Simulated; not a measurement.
Rock-salt ScN

Computed with PBEsol (plane waves, PAW).

Numerical settings: plane-wave cutoff 520 eV, 14×14×14 k mesh, Fermi–Dirac smearing 0.01 eV, scalar-relativistic PAW data made under PBE.

Cell (relaxed at this level):

```cif
data_N4Sc4
_chemical_formula_sum 'Sc4 N4'
_space_group_name_H-M_alt 'Fm-3m'
_space_group_IT_number 225
_space_group_name_Hall '-F 4 2 3'
_cell_length_a 4.46607
_cell_length_b 4.46607
_cell_length_c 4.46607
_cell_angle_alpha 90.000
_cell_angle_beta 90.000
_cell_angle_gamma 90.000
loop_
_atom_site_label
_atom_site_type_symbol
_atom_site_symmetry_multiplicity
_atom_site_Wyckoff_symbol
_atom_site_fract_x
_atom_site_fract_y
_atom_site_fract_z
_atom_site_occupancy
Sc1 Sc 4 a 0.00000 0.00000 0.00000 1
N1 N 4 b 0.50000 0.50000 0.50000 1
```
(The calculation used a cell of 2 atoms; values per cell refer to that cell.)

```
Property                                           Result
------------------------------------------  -------------
bulk modulus                                      213 GPa
band gap                                    zero (no gap)
pressure derivative B′ of the bulk modulus            4.1
```

Measured, for comparison: band gap 0.9 ± 0.1 eV (temperature not stated, no zero-point or thermal correction, indirect Γ-X, our sources range from 0.90 to 1.30; as tabulated in Qteish et al. (2006), arXiv:cond-mat/0611435). Computed (rounded) less measured: band gap not scored (sources differ).

Note: the gap of the solid is closed in this run; this level leaves the solid without a gap, although one is measured.

Static lattice: no zero-point or thermal effects.
